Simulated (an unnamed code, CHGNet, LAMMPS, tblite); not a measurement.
Ladder of methods for the lattice constant a of zinc-blende HgSe

Reference value: 6.085 Å (measured, 293 K, no zero-point or thermal correction; as tabulated in Cardona et al. (2009), arXiv:0908.2634).

```
level (code)                               value (Å)  difference (%)
-----------------------------------------  ---------  --------------
Stillinger–Weber CdTeZnSeHgS0.sw (LAMMPS)      6.084           -0.02
GFN1-xTB (tblite)                              6.159           +1.22
CHGNet 0.3.0                                   6.276           +3.14
LDA (unnamed code)                                   6.063           -0.36
PBE (unnamed code)                                   6.260           +2.88
rVV10 (unnamed code)                                 6.281           +3.22
Hartree–Fock (unnamed code)                          6.311           +3.71
```

Leaving aside Stillinger–Weber CdTeZnSeHgS0.sw (doubt noted below): The reference is not for a static lattice or low temperature, so close values are not ranked against it. Off by more than 1.25 %, or 1.75 % on the side where a correction would as a rule narrow the miss (bounds picked here): Hartree–Fock (+3.71 %), rVV10 (+3.22 %), CHGNet 0.3.0 (+3.14 %), PBE (+2.88 %).

The measured value isn't corrected to a static lattice, so vibrations enter the comparison. A static lattice is as a rule a little smaller than the measured one.  Density-functional levels without +SOC have no spin–orbit coupling. Stillinger–Weber CdTeZnSeHgS0.sw: the potential file covers more elements than this solid holds. GFN1-xTB: the method was fitted mainly to molecules. GFN1-xTB: the run uses a supercell at the zone centre in place of a k mesh. Hartree–Fock: the cell's volume is over a tenth larger than the measured one, with the zinc-blende structure held and only the volume varied. Cutoffs and k meshes differ between the levels. The unnamed code's density-functional and Hartree–Fock values are scalar-relativistic unless marked +SOC, with PAW data made under PBE.

Empirical potentials (Stillinger–Weber CdTeZnSeHgS0.sw) are fitted to chosen data: where that held the value shown, agreement is built in, and what lay outside the fit can be far off. Machine-learned potentials (CHGNet 0.3.0) are trained on DFT data: a solid inside that data is no test of them.

Differences are worked out from the printed values.

The unnamed code is a quantum-chemistry and plane-wave program.
